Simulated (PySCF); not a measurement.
CH$_{5}$N, triplet, at the geometry of the source list (a higher spin typed on purpose: for a closed-shell molecule this is an excited state); DF-WB97X/aug-cc-pVDZ in PySCF.

The PySCF input:
```python
from pyscf import gto, scf, dft

mol = gto.Mole()
mol.atom = '''
    C    -0.56500000    0.09650000   -0.01810000
    N     0.84900000   -0.09110000   -0.30040000
    H    -1.13450000   -0.61880000   -0.61070000
    H    -0.84960000    1.10190000   -0.32720000
    H    -0.83900000   -0.03220000    1.03900000
    H     1.13770000   -1.02450000   -0.02250000
    H     1.40140000    0.56820000    0.23990000
'''
mol.basis = 'aug-cc-pvdz'
mol.spin = 2
mol.verbose = 4
mol.build()

mf = dft.UKS(mol)
mf.xc = 'wb97x'
mf.grids.radi_method = dft.radi.gauss_chebyshev
mf = mf.density_fit(auxbasis='def2-universal-jkfit')
mf.kernel()
```

It wrote (shortened):

```
PySCF version 2.14.0

[INPUT] verbose = 4
[INPUT] num. atoms = 7
[INPUT] num. electrons = 18
[INPUT] charge = 0
[INPUT] spin (= nelec alpha-beta = 2S) = 2
[INPUT] symmetry False subgroup None
[INPUT] Mole.unit = angstrom
[INPUT] Symbol           X                Y                Z      unit          X                Y                Z       unit  Magmom
[INPUT]  1 C     -0.565000000000   0.096500000000  -0.018100000000 AA   -1.067695260379   0.182358571021  -0.034204042855 Bohr   0.0
[INPUT]  2 N      0.849000000000  -0.091100000000  -0.300400000000 AA    1.604377479756  -0.172154049948  -0.567673727819 Bohr   0.0
[INPUT]  3 H     -1.134500000000  -0.618800000000  -0.610700000000 AA   -2.143894288319  -1.169362525881  -1.154055744272 Bohr   0.0
[INPUT]  4 H     -0.849600000000   1.101900000000  -0.327200000000 AA   -1.605511315430   2.082289216658  -0.618318387958 Bohr   0.0
[INPUT]  5 H     -0.839000000000  -0.032200000000   1.039000000000 AA   -1.585480218510  -0.060849181211   1.963425443423 Bohr   0.0
[INPUT]  6 H      1.137700000000  -1.024500000000  -0.022500000000 AA    2.149941411918  -1.936024414617  -0.042518837803 Bohr   0.0
[INPUT]  7 H      1.401400000000   0.568200000000   0.239900000000 AA    2.648262190965   1.073742383978   0.453345297283 Bohr   0.0

nuclear repulsion = 42.1526946449327
number of shells = 41
number of NR pGTOs = 125
number of NR cGTOs = 91
basis = aug-cc-pvdz
ecp = {}

******** <class 'pyscf.df.df_jk.DFUKS'> ********
method = DFUKS
initial guess = minao
damping factor = 0
level_shift factor = 0
DIIS = <class 'pyscf.scf.diis.CDIIS'>
diis_start_cycle = 1
diis_space = 8
diis_damp = 0
SCF conv_tol = 1e-09
SCF conv_tol_grad = None
SCF max_cycles = 50
direct_scf = False
number electrons alpha = 10  beta = 8
XC library pyscf.dft.libxc version 7.1.2
    S. Lehtola, C. Steigemann, M. J. T. Oliveira, and M. A. L. Marques,  SoftwareX 7, 1–5 (2018)
XC functionals = wb97x
    J.-D. Chai and M. Head-Gordon,  J. Chem. Phys. 128, 084106 (2008)
radial grids: Gauss-Chebyshev [JCP 108, 3226 (1998); DOI:10.1063/1.475719) radial grids
becke partition: Becke, JCP 88, 2547 (1988); DOI:10.1063/1.454033
pruning grids: <function nwchem_prune>
grids dens level: 3
symmetrized grids: False
atomic radii adjust function: <function treutler_atomic_radii_adjust>
small_rho_cutoff = 0
Set gradient conv threshold to 3.16228e-05
tot grids = 75696
******** <class 'pyscf.df.df.DF'> ********
auxbasis = def2-universal-jkfit
Create RSH-DF object <pyscf.df.df.DF object> for omega=0.3
******** <class 'pyscf.df.df.DF'> ********
auxbasis = auxmol.basis = def2-universal-jkfit
init E= -95.8501599829798

cycle= 1 E= -95.5871740856592  delta_E= 0.263  |g|= 0.213  |ddm|= 9.13

cycle= 2 E= -95.6096528078511  delta_E= -0.0225  |g|= 0.163  |ddm|=  5.6

cycle= 3 E= -95.6224484220734  delta_E= -0.0128  |g|= 0.0348  |ddm|= 0.689

cycle= 4 E= -95.6244521244537  delta_E= -0.002  |g|= 0.017  |ddm|= 0.91

cycle= 5 E= -95.6253525897456  delta_E= -0.0009  |g|= 0.01  |ddm|=  0.4

cycle= 6 E= -95.6260328190469  delta_E= -0.00068  |g|= 0.00474  |ddm|= 0.352

cycle= 7 E= -95.626232111425  delta_E= -0.000199  |g|= 0.00228  |ddm|= 0.145

cycle= 8 E= -95.6262916948841  delta_E= -5.96e-05  |g|= 0.00109  |ddm|= 0.0907

cycle= 9 E= -95.6263078028502  delta_E= -1.61e-05  |g|= 0.00035  |ddm|= 0.0593

cycle= 10 E= -95.6263089585877  delta_E= -1.16e-06  |g|= 0.000128  |ddm|= 0.0134

cycle= 11 E= -95.6263090985084  delta_E= -1.4e-07  |g|= 6.08e-05  |ddm|= 0.00511

cycle= 12 E= -95.6263091310736  delta_E= -3.26e-08  |g|= 3.1e-05  |ddm|= 0.00289

cycle= 13 E= -95.6263091413114  delta_E= -1.02e-08  |g|= 1.52e-05  |ddm|= 0.00223

cycle= 14 E= -95.6263091430336  delta_E= -1.72e-09  |g|= 7.29e-06  |ddm|= 0.00105

cycle= 15 E= -95.62630914342  delta_E= -3.86e-10  |g|= 3.48e-06  |ddm|= 0.000518

Extra cycle  E= -95.6263091434644  delta_E= -4.44e-11  |g|= 2.32e-06  |ddm|= 0.000135
converged SCF energy = -95.6263091434644  <S^2> = 2.0049527  2S+1 = 3.0033
```
